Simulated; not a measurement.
# SiPN (triplet): one geometry, many settings, part 2 of 2

Gaussian basis; the settings change from run to run.

### 6 CCSD(T) on ROHF/6-31++G**

in.yaml

```yaml
crystal:
  periodic: [false, false, false]
  atoms:
    - {symbol: N, position_ang: [0.000000, 0.000000, 1.759600]}
    - {symbol: Si, position_ang: [0.000000, 0.000000, 0.151300]}
    - {symbol: P, position_ang: [0.000000, 0.000000, -1.910900]}
basis:
  gaussian: {orbitals: "6-31++G**"}
magnetization: {spin_polarized: false, initial_magnetization: 2}
correlation: {method: ccsd_t, electrons: outside_noble_gas}
accuracy: high
```

Launch:

```sh
$ dft run in.yaml --threads 1 --pin off --events-out ev --progress --plain --max-ram 2393MiB
```

What it wrote:

```text
Functional definition: HF
  name "HF"
  cite "Fock, Z. Phys. 61, 126 (1930) doi:10.1007/BF01340294"
  parent pbe
  exchange = exact_x
  correlation = 0
1072 factors; integrals over basis functions are off by at most 4.1e-9 eV
mean field evaluation 1: about -18600.4500 eV, gradient 5.4e1 eV
mean field evaluation 2: about -18600.4865 eV, gradient 5.4e1 eV
mean field evaluation 4: about -18608.1318 eV, gradient 1.9e1 eV
mean field evaluation 8: about -18610.0375 eV, gradient 9.2e-1 eV
mean field evaluation 16: about -18610.0487 eV, gradient 3.0e-6 eV
mean field evaluation 32: about -18605.9312 eV, gradient 2.6e1 eV
mean field evaluation 64: about -18610.7931 eV, gradient 6.9e-9 eV
mean field evaluation 96: about -18604.8214 eV, gradient 2.9e1 eV
mean field evaluation 128: about -18609.2020 eV, gradient 6.5e-7 eV
mean field evaluation 160: about -18605.4986 eV, gradient 1.5e0 eV
mean field evaluation 192: about -18610.7856 eV, gradient 5.6e-1 eV
mean field evaluation 224: about -18605.6078 eV, gradient 1.9e1 eV
mean field evaluation 256: about -18605.5761 eV, gradient 7.7e0 eV
mean field evaluation 288: about -18609.9060 eV, gradient 8.3e0 eV
mean field evaluation 320: about -18607.4495 eV, gradient 1.1e1 eV
mean field evaluation 352: about -18604.6458 eV, gradient 5.5e0 eV
mean field evaluation 384: about -18609.2019 eV, gradient 6.4e-2 eV
mean field evaluation 416: about -18610.3087 eV, gradient 8.8e-2 eV
mean field evaluation 448: about -18607.8284 eV, gradient 1.0e0 eV
mean field evaluation 480: about -18607.7827 eV, gradient 1.7e-1 eV
mean field evaluation 512: about -18607.7987 eV, gradient 3.6e-1 eV
mean field evaluation 544: about -18607.4582 eV, gradient 2.8e1 eV
mean field evaluation 576: about -18610.3089 eV, gradient 2.4e-3 eV
mean field evaluation 608: about -18610.7931 eV, gradient 3.2e-3 eV
mean field evaluation 640: about -18608.1434 eV, gradient 2.6e0 eV
mean field evaluation 672: about -18603.6328 eV, gradient 4.9e0 eV
mean field evaluation 704: about -18606.2521 eV, gradient 3.1e-1 eV
mean field evaluation 736: about -18606.3248 eV, gradient 1.1e0 eV
mean field evaluation 768: about -18597.3758 eV, gradient 4.8e1 eV
mean field evaluation 800: about -18606.7638 eV, gradient 5.7e-4 eV
mean field evaluation 832: about -18602.2143 eV, gradient 1.1e1 eV
mean field evaluation 864: about -18588.8955 eV, gradient 7.4e1 eV
mean field evaluation 896: about -18609.2020 eV, gradient 8.4e-3 eV
mean field evaluation 928: about -18610.7931 eV, gradient 2.6e-3 eV
mean field evaluation 960: about -18604.9993 eV, gradient 4.4e0 eV
mean field evaluation 992: about -18609.2020 eV, gradient 2.5e-2 eV
mean field evaluation 1024: about -18610.7931 eV, gradient 6.9e-2 eV
mean field evaluation 1056: about -18609.2020 eV, gradient 4.4e-2 eV
mean field evaluation 1088: about -18610.0486 eV, gradient 5.1e-2 eV
mean field evaluation 1120: about -18607.1743 eV, gradient 1.4e1 eV
mean field evaluation 1152: about -18610.2941 eV, gradient 8.1e-1 eV
mean field evaluation 1184: about -18610.2916 eV, gradient 1.0e0 eV
mean field evaluation 1216: about -18609.1896 eV, gradient 8.1e-1 eV
mean field evaluation 1248: about -18607.7996 eV, gradient 3.5e-1 eV
mean field evaluation 1280: about -18607.7728 eV, gradient 2.7e-1 eV
mean field evaluation 1312: about -18607.7749 eV, gradient 2.3e-1 eV
mean field evaluation 1344: about -18607.7879 eV, gradient 2.1e-1 eV
mean field evaluation 1376: about -18607.7850 eV, gradient 2.2e-1 eV
mean field evaluation 1408: about -18607.7492 eV, gradient 6.6e-1 eV
mean field evaluation 1440: about -18610.1647 eV, gradient 1.9e0 eV
mean field -18610.79310866 eV, -683.9340318948 hartree, gradient 3.9e-8 eV, S^2 2.000000; 19 other end points of the search recorded, 0 dependent functions left out
mean field evaluation 1472: about -18611.9027 eV, gradient 1.6e-1 eV
mean field evaluation 1504: about -18610.1715 eV, gradient 1.2e0 eV
mean field evaluation 1536: about -18610.4830 eV, gradient 1.7e0 eV
mean field evaluation 1568: about -18611.8725 eV, gradient 8.3e-1 eV
mean field evaluation 1600: about -18604.8382 eV, gradient 1.4e1 eV
mean field evaluation 1632: about -18607.5419 eV, gradient 5.6e0 eV
determinant -18610.79310866 eV, -683.9340318948 hartree, with singles and doubles -18620.54872171 eV, -684.2925440616 hartree
determinant -18610.30887711 eV, -683.9162367133 hartree, with singles and doubles -18619.36232363 eV, -684.2489447362 hartree
determinant -18610.29964691 eV, -683.9158975097 hartree, with singles and doubles -18620.65164245 eV, -684.2963263289 hartree
determinant -18610.16912819 eV, -683.9111010354 hartree, with singles and doubles -18620.37118486 eV, -684.2860197027 hartree
determinant -18610.04865462 eV, -683.9066737132 hartree, with singles and doubles -18620.64423164 eV, -684.2960539868 hartree
determinant -18609.99201245 eV, -683.9045921518 hartree, with singles and doubles -18620.64318821 eV, -684.2960156413 hartree
determinant -18609.20200137 eV, -683.8755597800 hartree, with singles and doubles -18618.85527123 eV, -684.2303109044 hartree
determinant -18605.32822600 eV, -683.7332011609 hartree, with singles and doubles -18614.84507553 eV, -684.0829389304 hartree
determinant -18610.79310866 eV, -683.9340318948 hartree, with singles and doubles -18620.55610338 eV, -684.2928153331 hartree
determinant -18610.30887711 eV, -683.9162367133 hartree, with singles and doubles -18619.36776634 eV, -684.2491447523 hartree
determinant -18610.29964691 eV, -683.9158975097 hartree, with singles and doubles -18620.67200840 eV, -684.2970747639 hartree
determinant -18610.16912819 eV, -683.9111010354 hartree, with singles and doubles -18620.57713028 eV, -684.2935880574 hartree
determinant -18610.79310866 eV, -683.9340318948 hartree, with singles and doubles -18620.67421384 eV, -684.2971558125 hartree
determinant -18610.29964691 eV, -683.9158975097 hartree, with singles and doubles -18620.71591121 eV, -684.2986881623 hartree
determinant -18610.16912819 eV, -683.9111010354 hartree, with singles and doubles -18620.68044886 eV, -684.2973849450 hartree
determinant -18610.04865462 eV, -683.9066737132 hartree, with singles and doubles -18620.68012380 eV, -684.2973729993 hartree
determinant -18609.99201245 eV, -683.9045921518 hartree, with singles and doubles -18620.67454732 eV, -684.2971680675 hartree
mean field evaluation 1664: about -18609.6383 eV, gradient 1.1e-2 eV
determinant -18609.63827601 eV, -683.8915925774 hartree, with singles and doubles -18620.65900913 eV, -684.2965970496 hartree
determinant -18609.63827601 eV, -683.8915925774 hartree, with singles and doubles -18620.65991444 eV, -684.2966303190 hartree
unrestricted determinant -18611.90410443 eV, -683.9748602361 hartree, S^2 2.8474
11 core orbitals not correlated: weight in the atoms' cores, before any rotation towards them, 1.000 or more for the frozen orbitals, at most 0.000 for the correlated occupied ones
reference -18610.04865462 eV, -683.9066737132 hartree; 8, 6 occupied and 46, 48 virtual orbitals, 1072 factors
second order -10.28871407 eV of doubles, -0.13109336 eV of singles
cycle   1  -10.63146919 eV  change   -1.6e-8 eV  update   3.1e-6
cycle   2  -10.63146574 eV  change    3.5e-6 eV  update   2.2e-6
cycle   3  -10.63146415 eV  change    1.6e-6 eV  update   1.5e-6
cycle   4  -10.63146398 eV  change    1.6e-7 eV  update   6.1e-7
cycle   5  -10.63146459 eV  change   -6.1e-7 eV  update   3.4e-7
cycle   6  -10.63146450 eV  change    9.7e-8 eV  update   1.5e-7
cycle   7  -10.63146455 eV  change   -5.0e-8 eV  update   8.9e-8
cycle   8  -10.63146454 eV  change    9.8e-9 eV  update   1.6e-7
cycle   9  -10.63146455 eV  change   -9.3e-9 eV  update   7.1e-8
cycle  10  -10.63146458 eV  change   -3.0e-8 eV  update   4.7e-8
cycle  11  -10.63146460 eV  change   -2.5e-8 eV  update   3.5e-8
cycle  12  -10.63146463 eV  change   -3.3e-8 eV  update   2.3e-8
cycle  13  -10.63146466 eV  change   -2.5e-8 eV  update   1.2e-8
cycle  14  -10.63146467 eV  change   -1.3e-8 eV  update   6.9e-9
cycle  15  -10.63146468 eV  change   -3.4e-9 eV  update   2.9e-9
cycle  16  -10.63146468 eV  change   -1.9e-9 eV  update   1.3e-9
cycle  17  -10.63146468 eV  change   4.1e-12 eV  update  5.2e-10
perturbative correction -0.71553446 eV, -0.0262954063 hartree
WARN: the results are in doubt because among natural orbitals full CI differs from the method by -0.111 eV
Total energy: -18621.39565375 eV, -684.3236682402 hartree
In doubt: among natural orbitals full CI differs from the method by -0.111 eV
```

Run time: 77 s. Hardware: 1 thread of Arm Neoverse V2, shared host; peak memory 0.29 GiB.

From the report: correlation -11.3470 eV; T1 0.084; largest double amplitude 0.09. Mind the lines of doubt at the end of the log.

### 7 All runs side by side

 † marks a result that the program doubts.

| level | correlated | functions | energy (eV) | time |
| --- | --- | --- | --- | --- |
| BCCD on UHF/cc-pVDZ † | outside noble gas | 50 | -18621.8341 | 19 s |
| CCSDT on ROHF/6-31G | outside noble gas | 35 | -18615.4085 | 6 s |
| NEVPT2(10,8)/6-31G | outside noble gas | 35 | -18614.5583 | 4.3 s |
| CASSCF(2,4)/cc-pVDZ |  | 50 | -18611.8668 | 32 s |
| CCSD(T) on ROHF/6-31++G** † | outside noble gas | 65 | -18621.3957 | 77 s |

### 8 Summary of results

The summary covers parts 1 to 2.

| quantity | value |
| --- | --- |
| runs | 5 |
| quickest | NEVPT2(10,8)/6-31G, 4.3 s |
| slowest | CCSD(T) on ROHF/6-31++G** †, 77 s |

**Reading.** Total energies in different bases, with other cores or another treatment of relativity can't be set against each other. CCSD(T) on ROHF/6-31++G** † took 18 times as long as NEVPT2(10,8)/6-31G; the jobs differ in more than the method.
